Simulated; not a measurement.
# BH₄+ (triplet): inputs that go wrong at distance B1–H5 = 3.341 Å, part 2 of 2

Gaussian basis; the settings change from run to run.

## (5) Try 4

Input file in.yaml:

```yaml
crystal:
  periodic: [false, false, false]
  atoms:
    - {symbol: B, position_ang: [-0.103361, 0.103699, 0.223939]}
    - {symbol: H, position_ang: [0.789473, 1.022651, 2.221926]}
    - {symbol: H, position_ang: [-1.021360, -0.786130, 2.223704]}
    - {symbol: H, position_ang: [-0.995135, 0.994508, -1.787225]}
    - {symbol: H, position_ang: [2.335664, -2.343288, -5.060333]}
basis:
  gaussian: {orbitals: cc-pVDZ}
total_charge: 1
magnetization: {spin_polarized: false, initial_magnetization: 2}
hamiltonian: {xc: {name: PBE0}, pseudopotentials: {relativity: none}}
correlation: {method: ccsd_t, electrons: valence}
```

On the command line:

```bash
$ dft run in.yaml --threads 1 --pin off --events-out ev --progress --plain --max-ram 2393MiB
```

Standard output:

```text
Functional definition: PBE0
  name "PBE0"
  cite "Adamo & Barone, J. Chem. Phys. 110, 6158 (1999) doi:10.1063/1.478522"
  cite "Perdew, Burke & Ernzerhof, Phys. Rev. Lett. 77, 3865 (1996) doi:10.1103/PhysRevLett.77.3865"
  parent pbe
  parameter a = 0.25
  parameter kappa = 0.804
  parameter beta = 0.06672455060314922
  exchange = (1 - a)*pbe_x(kappa = kappa, mu = beta*pi^2/3) + a*exact_x
  correlation = pbe_c(beta = beta)
302 factors; integrals over basis functions are off by at most 1.5e-3 eV
mean field evaluation 1: about -710.8505 eV, gradient 9.5e0 eV
mean field evaluation 2: about -710.8489 eV, gradient 9.5e0 eV
mean field evaluation 4: about -715.0319 eV, gradient 7.7e0 eV
mean field evaluation 8: about -715.0319 eV, gradient 7.7e0 eV
mean field evaluation 16: about -715.5918 eV, gradient 4.0e-1 eV
mean field evaluation 32: about -713.9601 eV, gradient 4.0e0 eV
mean field evaluation 64: about -695.7743 eV, gradient 1.9e1 eV
mean field evaluation 96: about -715.5575 eV, gradient 2.3e-1 eV
mean field -715.72644848 eV, -26.3024618448 hartree, gradient 7.7e-6 eV, S^2 2.000000; 4 other end points of the search recorded, 0 dependent functions left out
unrestricted determinant -713.98070844 eV, -26.2383070817 hartree, S^2 3.1387
1 core orbitals not correlated: weight in the atoms' cores, before any rotation towards them, 1.000 or more for the frozen orbitals, at most 0.000 for the correlated occupied ones
reference -710.05350906 eV, -26.0939851666 hartree; 4, 2 occupied and 29, 31 virtual orbitals, 302 factors
second order -3.29250999 eV of doubles, -0.59074233 eV of singles
cycle   1  -3.77481750 eV  change   -9.5e-1 eV  update   1.6e-1
cycle   2  -4.31422751 eV  change   -5.4e-1 eV  update   1.2e-1
cycle   3  -4.65974624 eV  change   -3.5e-1 eV  update   9.0e-2
cycle   4  -4.89982383 eV  change   -2.4e-1 eV  update   7.1e-2
cycle   5  -5.07258161 eV  change   -1.7e-1 eV  update   5.6e-2
cycle   6  -5.63270405 eV  change   -5.6e-1 eV  update   4.5e-2
cycle   7  -5.53103665 eV  change    1.0e-1 eV  update   1.4e-2
cycle   8  -5.58601011 eV  change   -5.5e-2 eV  update   1.2e-2
cycle   9  -5.61539368 eV  change   -2.9e-2 eV  update   8.4e-3
cycle  10  -5.61649908 eV  change   -1.1e-3 eV  update   7.1e-3
cycle  11  -5.61237860 eV  change    4.1e-3 eV  update   6.9e-3
cycle  12  -5.61143107 eV  change    9.5e-4 eV  update   7.0e-3
cycle  13  -5.62375084 eV  change   -1.2e-2 eV  update   6.9e-3
cycle  14  -5.61313681 eV  change    1.1e-2 eV  update   6.9e-3
cycle  15  -5.65266369 eV  change   -4.0e-2 eV  update   6.0e-3
cycle  16  -5.89417250 eV  change   -2.4e-1 eV  update   6.7e-3
cycle  17  -5.74296556 eV  change    1.5e-1 eV  update   3.8e-2
cycle  18  -5.74585633 eV  change   -2.9e-3 eV  update   1.7e-2
cycle  19  -5.68584028 eV  change    6.0e-2 eV  update   1.7e-2
cycle  20  -5.73170095 eV  change   -4.6e-2 eV  update   9.1e-3
cycle  21  -5.70710516 eV  change    2.5e-2 eV  update   1.5e-2
cycle  22  -5.70752299 eV  change   -4.2e-4 eV  update   1.2e-2
cycle  23  -5.71281064 eV  change   -5.3e-3 eV  update   1.1e-2
cycle  24  -5.66334809 eV  change    4.9e-2 eV  update   1.1e-2
cycle  25  -5.65298541 eV  change    1.0e-2 eV  update   6.6e-3
cycle  26  -5.64062397 eV  change    1.2e-2 eV  update   5.4e-3
cycle  27  -5.65584819 eV  change   -1.5e-2 eV  update   4.2e-3
cycle  28  -5.67618020 eV  change   -2.0e-2 eV  update   5.5e-3
cycle  29  -5.68734509 eV  change   -1.1e-2 eV  update   7.5e-3
cycle  30  -5.70121052 eV  change   -1.4e-2 eV  update   8.5e-3
cycle  31  -5.63753507 eV  change    6.4e-2 eV  update   1.0e-2
cycle  32  -5.63121343 eV  change    6.3e-3 eV  update   2.7e-3
cycle  33  -5.68820220 eV  change   -5.7e-2 eV  update   1.9e-3
cycle  34  -5.66086155 eV  change    2.7e-2 eV  update   7.5e-3
cycle  35  -5.67471381 eV  change   -1.4e-2 eV  update   4.2e-3
cycle  36  -5.67301139 eV  change    1.7e-3 eV  update   5.7e-3
cycle  37  -5.65298307 eV  change    2.0e-2 eV  update   5.7e-3
cycle  38  -5.63675350 eV  change    1.6e-2 eV  update   3.4e-3
cycle  39  -5.63612137 eV  change    6.3e-4 eV  update   1.6e-3
cycle  40  -5.63332015 eV  change    2.8e-3 eV  update   1.5e-3
cycle  41  -5.63895716 eV  change   -5.6e-3 eV  update   1.3e-3
cycle  42  -5.62475839 eV  change    1.4e-2 eV  update   1.5e-3
cycle  43  -5.62281588 eV  change    1.9e-3 eV  update   1.3e-3
cycle  44  -5.62521940 eV  change   -2.4e-3 eV  update   1.4e-3
cycle  45  -5.62505816 eV  change    1.6e-4 eV  update   1.2e-3
cycle  46  -5.63210841 eV  change   -7.1e-3 eV  update   1.2e-3
cycle  47  -5.63478426 eV  change   -2.7e-3 eV  update   9.6e-4
cycle  48  -5.63406394 eV  change    7.2e-4 eV  update   1.0e-3
cycle  49  -5.63402603 eV  change    3.8e-5 eV  update   9.9e-4
cycle  50  -5.63220091 eV  change    1.8e-3 eV  update   9.8e-4
cycle  51  -5.63241329 eV  change   -2.1e-4 eV  update   9.5e-4
cycle  52  -5.63154330 eV  change    8.7e-4 eV  update   9.5e-4
cycle  53  -5.64489870 eV  change   -1.3e-2 eV  update   9.7e-4
cycle  54  -5.64330521 eV  change    1.6e-3 eV  update   1.6e-3
cycle  55  -5.65691510 eV  change   -1.4e-2 eV  update   1.7e-3
cycle  56  -5.65125762 eV  change    5.7e-3 eV  update   4.2e-3
cycle  57  -5.66659263 eV  change   -1.5e-2 eV  update   3.5e-3
cycle  58  -5.65148799 eV  change    1.5e-2 eV  update   4.3e-3
cycle  59  -5.63119245 eV  change    2.0e-2 eV  update   2.6e-3
cycle  60  -5.63091817 eV  change    2.7e-4 eV  update   1.0e-3
cycle  61  -5.63181879 eV  change   -9.0e-4 eV  update   9.9e-4
cycle  62  -5.66083147 eV  change   -2.9e-2 eV  update   9.7e-4
cycle  63  -5.68652896 eV  change   -2.6e-2 eV  update   3.3e-3
cycle  64  -5.68206124 eV  change    4.5e-3 eV  update   6.7e-3
cycle  65  -5.64800809 eV  change    3.4e-2 eV  update   6.0e-3
cycle  66  -5.66454379 eV  change   -1.7e-2 eV  update   2.4e-3
cycle  67  -5.65248949 eV  change    1.2e-2 eV  update   4.2e-3
cycle  68  -5.66453909 eV  change   -1.2e-2 eV  update   3.2e-3
cycle  69  -5.70840295 eV  change   -4.4e-2 eV  update   4.3e-3
cycle  70  -5.67428254 eV  change    3.4e-2 eV  update   9.4e-3
cycle  71  -5.66401592 eV  change    1.0e-2 eV  update   5.2e-3
cycle  72  -5.66212005 eV  change    1.9e-3 eV  update   4.4e-3
cycle  73  -5.67768548 eV  change   -1.6e-2 eV  update   4.7e-3
cycle  74  -5.69709361 eV  change   -1.9e-2 eV  update   7.2e-3
cycle  75  -5.69822066 eV  change   -1.1e-3 eV  update   9.9e-3
cycle  76  -5.69380677 eV  change    4.4e-3 eV  update   1.0e-2
cycle  77  -5.71110840 eV  change   -1.7e-2 eV  update   9.4e-3
cycle  78  -5.68984797 eV  change    2.1e-2 eV  update   1.2e-2
cycle  79  -5.81744986 eV  change   -1.3e-1 eV  update   8.7e-3
cycle  80  -5.66463287 eV  change    1.5e-1 eV  update   2.7e-2
cycle  81  -5.67332750 eV  change   -8.7e-3 eV  update   4.3e-3
cycle  82  -5.66251787 eV  change    1.1e-2 eV  update   5.4e-3
cycle  83  -5.66286177 eV  change   -3.4e-4 eV  update   3.7e-3
cycle  84  -5.75662391 eV  change   -9.4e-2 eV  update   3.8e-3
cycle  85  -5.68070014 eV  change    7.6e-2 eV  update   1.5e-2
cycle  86  -5.67989332 eV  change    8.1e-4 eV  update   7.6e-3
cycle  87  -5.65949518 eV  change    2.0e-2 eV  update   7.5e-3
cycle  88  -5.65644346 eV  change    3.1e-3 eV  update   4.7e-3
cycle  89  -5.66848953 eV  change   -1.2e-2 eV  update   4.4e-3
cycle  90  -5.68640390 eV  change   -1.8e-2 eV  update   6.2e-3
cycle  91  -5.70532171 eV  change   -1.9e-2 eV  update   8.8e-3
cycle  92  -5.71827033 eV  change   -1.3e-2 eV  update   1.1e-2
cycle  93  -5.70945079 eV  change    8.8e-3 eV  update   1.3e-2
cycle  94  -5.82233989 eV  change   -1.1e-1 eV  update   1.2e-2
cycle  95  -5.67642586 eV  change    1.5e-1 eV  update   2.4e-2
cycle  96  -5.67379764 eV  change    2.6e-3 eV  update   6.5e-3
cycle  97  -5.67302813 eV  change    7.7e-4 eV  update   6.6e-3
cycle  98  -5.67208827 eV  change    9.4e-4 eV  update   6.6e-3
cycle  99  -5.66896225 eV  change    3.1e-3 eV  update   6.3e-3
cycle 100  -5.66463830 eV  change    4.3e-3 eV  update   5.9e-3
cycle 101  -5.66668436 eV  change   -2.0e-3 eV  update   5.4e-3
cycle 102  -5.66590750 eV  change    7.8e-4 eV  update   5.7e-3
cycle 103  -5.66872339 eV  change   -2.8e-3 eV  update   5.5e-3
cycle 104  -6.10873374 eV  change   -4.4e-1 eV  update   5.9e-3
cycle 105  -5.75321320 eV  change    3.6e-1 eV  update   6.1e-2
cycle 106  -5.74555530 eV  change    7.7e-3 eV  update   1.6e-2
cycle 107  -5.68023223 eV  change    6.5e-2 eV  update   1.1e-2
cycle 108  -5.65577561 eV  change    2.4e-2 eV  update   5.6e-3
cycle 109  -5.64599952 eV  change    9.8e-3 eV  update   4.2e-3
cycle 110  -5.64480523 eV  change    1.2e-3 eV  update   3.3e-3
cycle 111  -5.64418751 eV  change    6.2e-4 eV  update   2.9e-3
cycle 112  -5.64505470 eV  change   -8.7e-4 eV  update   2.6e-3
cycle 113  -5.64760910 eV  change   -2.6e-3 eV  update   2.3e-3
cycle 114  -5.64965900 eV  change   -2.0e-3 eV  update   2.1e-3
cycle 115  -5.64725407 eV  change    2.4e-3 eV  update   1.9e-3
cycle 116  -5.62782068 eV  change    1.9e-2 eV  update   1.8e-3
cycle 117  -5.65069304 eV  change   -2.3e-2 eV  update   1.5e-3
cycle 118  -5.64865804 eV  change    2.0e-3 eV  update   2.8e-3
cycle 119  -5.64645423 eV  change    2.2e-3 eV  update   2.6e-3
cycle 120  -5.64557406 eV  change    8.8e-4 eV  update   2.4e-3
cycle 121  -5.64516400 eV  change    4.1e-4 eV  update   2.3e-3
cycle 122  -5.64361946 eV  change    1.5e-3 eV  update   2.3e-3
cycle 123  -5.64084986 eV  change    2.8e-3 eV  update   2.1e-3
cycle 124  -5.64025975 eV  change    5.9e-4 eV  update   2.0e-3
cycle 125  -5.64310055 eV  change   -2.8e-3 eV  update   2.1e-3
cycle 126  -5.65271236 eV  change   -9.6e-3 eV  update   2.3e-3
cycle 127  -5.64587706 eV  change    6.8e-3 eV  update   2.8e-3
cycle 128  -5.69222708 eV  change   -4.6e-2 eV  update   2.3e-3
cycle 129  -5.82851919 eV  change   -1.4e-1 eV  update   9.4e-3
cycle 130  -5.63990926 eV  change    1.9e-1 eV  update   2.9e-2
cycle 131  -5.61882139 eV  change    2.1e-2 eV  update   2.3e-3
cycle 132  -5.57038501 eV  change    4.8e-2 eV  update   1.7e-3
cycle 133  -5.56243732 eV  change    7.9e-3 eV  update   7.7e-3
cycle 134  -5.56255304 eV  change   -1.2e-4 eV  update   8.6e-3
cycle 135  -5.55515397 eV  change    7.4e-3 eV  update   8.6e-3
cycle 136  -5.57669786 eV  change   -2.2e-2 eV  update   9.6e-3
cycle 137  -5.59862277 eV  change   -2.2e-2 eV  update   6.9e-3
cycle 138  -5.57205504 eV  change    2.7e-2 eV  update   4.5e-3
cycle 139  -5.55778842 eV  change    1.4e-2 eV  update   7.4e-3
cycle 140  -5.54220668 eV  change    1.6e-2 eV  update   9.3e-3
cycle 141  -5.54484116 eV  change   -2.6e-3 eV  update   1.1e-2
cycle 142  -5.54790588 eV  change   -3.1e-3 eV  update   1.1e-2
cycle 143  -5.54916521 eV  change   -1.3e-3 eV  update   1.1e-2
cycle 144  -5.56304196 eV  change   -1.4e-2 eV  update   1.0e-2
cycle 145  -5.54925592 eV  change    1.4e-2 eV  update   8.7e-3
cycle 146  -5.55319002 eV  change   -3.9e-3 eV  update   1.0e-2
cycle 147  -5.66407052 eV  change   -1.1e-1 eV  update   1.0e-2
cycle 148  -5.66664207 eV  change   -2.6e-3 eV  update   4.2e-3
cycle 149  -5.66145232 eV  change    5.2e-3 eV  update   4.4e-3
cycle 150  -5.65872585 eV  change    2.7e-3 eV  update   3.9e-3
cycle 151  -5.66163208 eV  change   -2.9e-3 eV  update   3.6e-3
cycle 152  -5.65518871 eV  change    6.4e-3 eV  update   3.9e-3
cycle 153  -5.65523939 eV  change   -5.1e-5 eV  update   3.6e-3
cycle 154  -5.66585460 eV  change   -1.1e-2 eV  update   3.4e-3
cycle 155  -5.68922709 eV  change   -2.3e-2 eV  update   5.6e-3
cycle 156  -5.71351374 eV  change   -2.4e-2 eV  update   8.4e-3
cycle 157  -5.72292580 eV  change   -9.4e-3 eV  update   1.2e-2
cycle 158  -5.67167199 eV  change    5.1e-2 eV  update   1.3e-2
cycle 159  -5.67740610 eV  change   -5.7e-3 eV  update   5.3e-3
cycle 160  -5.68815846 eV  change   -1.1e-2 eV  update   7.4e-3
cycle 161  -5.86583586 eV  change   -1.8e-1 eV  update   7.6e-3
cycle 162  -5.78622451 eV  change    8.0e-2 eV  update   2.9e-2
cycle 163  -5.72546523 eV  change    6.1e-2 eV  update   2.3e-2
cycle 164  -5.75877375 eV  change   -3.3e-2 eV  update   1.4e-2
cycle 165  -5.73888141 eV  change    2.0e-2 eV  update   1.9e-2
cycle 166  -5.74761691 eV  change   -8.7e-3 eV  update   1.6e-2
cycle 167  -5.73182463 eV  change    1.6e-2 eV  update   1.7e-2
cycle 168  -5.73456899 eV  change   -2.7e-3 eV  update   1.5e-2
cycle 169  -5.69861817 eV  change    3.6e-2 eV  update   1.6e-2
cycle 170  -5.71799691 eV  change   -1.9e-2 eV  update   1.1e-2
cycle 171  -5.66419710 eV  change    5.4e-2 eV  update   1.3e-2
cycle 172  -5.81631917 eV  change   -1.5e-1 eV  update   4.7e-3
cycle 173  -5.63959325 eV  change    1.8e-1 eV  update   2.3e-2
cycle 174  -5.89573407 eV  change   -2.6e-1 eV  update   3.2e-3
cycle 175  -5.73005679 eV  change    1.7e-1 eV  update   3.7e-2
cycle 176  -5.73756747 eV  change   -7.5e-3 eV  update   1.5e-2
cycle 177  -5.73114783 eV  change    6.4e-3 eV  update   1.6e-2
cycle 178  -5.72778198 eV  change    3.4e-3 eV  update   1.5e-2
cycle 179  -5.73545936 eV  change   -7.7e-3 eV  update   1.5e-2
cycle 180  -5.71890526 eV  change    1.7e-2 eV  update   1.6e-2
cycle 181  -5.71479009 eV  change    4.1e-3 eV  update   1.3e-2
cycle 182  -5.63235415 eV  change    8.2e-2 eV  update   1.3e-2
cycle 183  -5.63039357 eV  change    2.0e-3 eV  update   1.9e-3
cycle 184  -5.65858109 eV  change   -2.8e-2 eV  update   1.7e-3
cycle 185  -5.65230451 eV  change    6.3e-3 eV  update   3.7e-3
cycle 186  -5.71450545 eV  change   -6.2e-2 eV  update   3.0e-3
cycle 187  -5.70355076 eV  change    1.1e-2 eV  update   1.3e-2
cycle 188  -5.68253020 eV  change    2.1e-2 eV  update   1.2e-2
cycle 189  -5.69028868 eV  change   -7.8e-3 eV  update   8.8e-3
cycle 190  -5.70857103 eV  change   -1.8e-2 eV  update   9.8e-3
cycle 191  -5.64299588 eV  change    6.6e-2 eV  update   1.2e-2
cycle 192  -5.69993408 eV  change   -5.7e-2 eV  update   4.0e-3
cycle 193  -5.65412811 eV  change    4.6e-2 eV  update   1.1e-2
cycle 194  -5.87151742 eV  change   -2.2e-1 eV  update   5.2e-3
cycle 195  -5.85040295 eV  change    2.1e-2 eV  update   3.0e-2
cycle 196  -5.72050466 eV  change    1.3e-1 eV  update   3.1e-2
cycle 197  -5.70797885 eV  change    1.3e-2 eV  update   1.4e-2
cycle 198  -5.71632478 eV  change   -8.3e-3 eV  update   1.2e-2
cycle 199  -5.68773094 eV  change    2.9e-2 eV  update   1.3e-2
cycle 200  -5.70930842 eV  change   -2.2e-2 eV  update   9.5e-3
cycle 201  -5.70434525 eV  change    5.0e-3 eV  update   1.2e-2
cycle 202  -5.72003872 eV  change   -1.6e-2 eV  update   1.2e-2
cycle 203  -5.71625953 eV  change    3.8e-3 eV  update   1.4e-2
cycle 204  -5.67646717 eV  change    4.0e-2 eV  update   1.3e-2
cycle 205  -5.85171602 eV  change   -1.8e-1 eV  update   6.8e-3
cycle 206  -5.64845111 eV  change    2.0e-1 eV  update   2.8e-2
cycle 207  -5.75093269 eV  change   -1.0e-1 eV  update   5.0e-3
cycle 208  -5.82098381 eV  change   -7.0e-2 eV  update   1.8e-2
cycle 209  -5.84637548 eV  change   -2.5e-2 eV  update   2.7e-2
cycle 210  -5.74783493 eV  change    9.9e-2 eV  update   3.0e-2
cycle 211  -5.71715149 eV  change    3.1e-2 eV  update   1.7e-2
cycle 212  -5.72466159 eV  change   -7.5e-3 eV  update   1.3e-2
cycle 213  -5.71757595 eV  change    7.1e-3 eV  update   1.4e-2
cycle 214  -5.89659458 eV  change   -1.8e-1 eV  update   1.3e-2
cycle 215  -5.69762505 eV  change    2.0e-1 eV  update   3.6e-2
cycle 216  -5.77751576 eV  change   -8.0e-2 eV  update   9.5e-3
cycle 217  -5.72052772 eV  change    5.7e-2 eV  update   1.9e-2
cycle 218  -5.81982863 eV  change   -9.9e-2 eV  update   1.4e-2
cycle 219  -5.80023258 eV  change    2.0e-2 eV  update   2.6e-2
cycle 220  -6.44216018 eV  change   -6.4e-1 eV  update   2.4e-2
cycle 221  -5.86139448 eV  change    5.8e-1 eV  update   1.1e-1
cycle 222  -5.83747068 eV  change    2.4e-2 eV  update   3.0e-2
cycle 223  -5.72478773 eV  change    1.1e-1 eV  update   2.1e-2
cycle 224  -5.67841727 eV  change    4.6e-2 eV  update   1.1e-2
cycle 225  -5.65909120 eV  change    1.9e-2 eV  update   8.6e-3
cycle 226  -5.65734042 eV  change    1.8e-3 eV  update   7.5e-3
cycle 227  -5.65774813 eV  change   -4.1e-4 eV  update   7.1e-3
cycle 228  -5.66232380 eV  change   -4.6e-3 eV  update   6.9e-3
cycle 229  -5.69338766 eV  change   -3.1e-2 eV  update   6.6e-3
cycle 230  -5.70241117 eV  change   -9.0e-3 eV  update   5.8e-3
cycle 231  -5.71617751 eV  change   -1.4e-2 eV  update   3.3e-3
cycle 232  -5.65302427 eV  change    6.3e-2 eV  update   3.6e-3
cycle 233  -5.71153490 eV  change   -5.9e-2 eV  update   5.7e-3
cycle 234  -5.69546855 eV  change    1.6e-2 eV  update   2.3e-3
cycle 235  -5.70463932 eV  change   -9.2e-3 eV  update   4.4e-4
cycle 236  -5.69754580 eV  change    7.1e-3 eV  update   1.1e-3
cycle 237  -5.69741255 eV  change    1.3e-4 eV  update   1.9e-4
cycle 238  -5.69754776 eV  change   -1.4e-4 eV  update   1.4e-4
cycle 239  -5.69615745 eV  change    1.4e-3 eV  update   1.4e-4
cycle 240  -5.69690301 eV  change   -7.5e-4 eV  update   1.3e-4
cycle 241  -5.69672038 eV  change    1.8e-4 eV  update   9.0e-5
cycle 242  -5.69662041 eV  change    1.0e-4 eV  update   7.6e-5
cycle 243  -5.69672945 eV  change   -1.1e-4 eV  update   6.5e-5
cycle 244  -5.69677395 eV  change   -4.4e-5 eV  update   4.9e-5
cycle 245  -5.69678999 eV  change   -1.6e-5 eV  update   3.3e-5
cycle 246  -5.69679915 eV  change   -9.2e-6 eV  update   2.1e-5
cycle 247  -5.69681126 eV  change   -1.2e-5 eV  update   8.7e-6
cycle 248  -5.69682441 eV  change   -1.3e-5 eV  update   5.1e-6
cycle 249  -5.69683155 eV  change   -7.1e-6 eV  update   3.1e-6
perturbative correction -0.19319418 eV, -0.0070997551 hartree
WARN: these amplitudes may be one of several solutions (largest doubles amplitude 0.38, level shift 4.20 eV)
Total energy: -715.94353479 eV, -26.3104396195 hartree
```

It took 4.8 s on 1 thread of Arm Neoverse V1, shared host.

**Diagnosis.** The run converged, which proves nothing about the input. The coordinates are scaled by the bohr-ångström factor. The shortest distance is 2.37 Å, against 1.26 Å in the geometry of step 1. Its energy belongs to another geometry. Cure: restore the coordinates in ångström.

## (6) Summary

This closing draws on all 2 parts.

```tsv
try	level	ended	cause	time
1	NEVPT2(2,7)/cc-pVDZ	stopped by an error	an active orbital is full or empty, and SC-NEVPT2 has no forces then: leave it out of the active space	2.7 s
2	NEVPT2(4,4)/cc-pVDZ	refused	the root asked for lies beyond the states averaged	0.03 s
3	NEVPT2(4,4)/6-31G	refused	an active space is asked on unrestricted orbitals	0.03 s
4	CCSD(T)/cc-pVDZ	converged	the coordinates are scaled by the bohr-ångström factor	4.8 s
```

1 stopped by an error, 2 refused, 1 converged. The input that converges on a wrong geometry or spin is the dangerous one: no error points at it, so geometry and ⟨S²⟩ have to be checked.
